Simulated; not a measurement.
Property card for Fe

Fe:
```cif
data_Fe
_chemical_formula_sum 'Fe1'
_space_group_name_H-M_alt 'P 1'
_space_group_IT_number 1
_cell_length_a 2.45232
_cell_length_b 2.45232
_cell_length_c 2.45232
_cell_angle_alpha 109.471
_cell_angle_beta 109.471
_cell_angle_gamma 109.471
loop_
_space_group_symop_operation_xyz
  'x, y, z'
loop_
_atom_site_label
_atom_site_type_symbol
_atom_site_fract_x
_atom_site_fract_y
_atom_site_fract_z
_atom_site_occupancy
Fe1 Fe 0.00000 0.00000 0.00000 1
```
Starting moments (μB, in the order of the atoms Fe): 2.2.

Space group Im-3m (No. 229), bcc (W type); conventional cell a = b = c = 2.832 Å, α = β = γ = 90.00°.

Method: the unnamed program at the PBE level (PAW). Geometry: relaxed at this level of theory. Other levels are named where they apply.

### Cell and energy

```
Property              Value
---------------  ----------
Volume per atom    11.35 Å³
Density          8.17 g/cm³
```

### Electronic structure

```
Item                                                                         Value
------------------------------------  --------------------------------------------
Electronic character                                             metallic (no gap)
Density of states at the Fermi level  0.99 states/eV per atom (mean over ±0.08 eV)
```

### Magnetism

```
Item                                                 Value
----------------------------------------  ----------------
Magnetic order                               ferromagnetic
Net moment                                2.17 μB per atom
```

### Mechanics

```
Quantity                                                                      Result
--------------------------------------------  --------------------------------------
Bulk modulus (Birch–Murnaghan fit)                                           192 GPa
Pressure derivative B′                                                           5.4
Elastic constants (relaxed ions, GPa)                C11 = 278, C12 = 150, C44 = 111
Mechanical stability                          stable (all eigenvalues of C positive)
Hill bulk and shear moduli                                          193 and 89.2 GPa
Young's modulus                                                              232 GPa
Poisson's ratio                                                                 0.30
Debye temperature from the elastic constants                                   489 K
```

Measured values beside these (the calculation is for a static lattice, so differences also hold thermal and zero-point effects unless the basis says static lattice):

| quantity | measured | PBE | basis and source |
|---|---|---|---|
| a (Å) | 2.853 | 2.832 | static lattice; 0 K; static lattice: zero-point anharmonic expansion removed; as given in Daniel Mejia-Rodriguez, S. B. Trickey, Physical review. B. (2018), arXiv:1807.09216 |
| B₀ (GPa) | 174 | 192 | static lattice; 0 K; corrected for temperature and zero-point phonon effects; as given in H. Levämäki, M. P. J. Punkkinen, K. Kokko et al., Physical Review B (2014), arXiv:1402.3671 |
| C11 (GPa) | 243 | 278 | 0 K or low temperature; 4 K; as given in Xianwei Sha, R. E. Cohen, Physical Review B (2006), arXiv:cond-mat/0612308 |
| C12 (GPa) | 138 | 150 | 0 K or low temperature; 4 K; as given in Xianwei Sha, R. E. Cohen, Physical Review B (2006), arXiv:cond-mat/0612308 |
| C44 (GPa) | 122 | 111 | 0 K or low temperature; 4 K; as given in Xianwei Sha, R. E. Cohen, Physical Review B (2006), arXiv:cond-mat/0612308 |

The PBE relaxation kept the symmetry of its start. Magnetic state: ferromagnetic, chosen from 3 collinear starts compared on coarse meshes (ties went to the first, and starts can fall back to one state), not a proven ground state. Textbook magnetic order: ferromagnetic. As this level gives no gap, shear constants depend on the k-mesh and smearing (Fermi–Dirac, 0.1 eV here).

Potentials: the later of the program's two PAW sets.
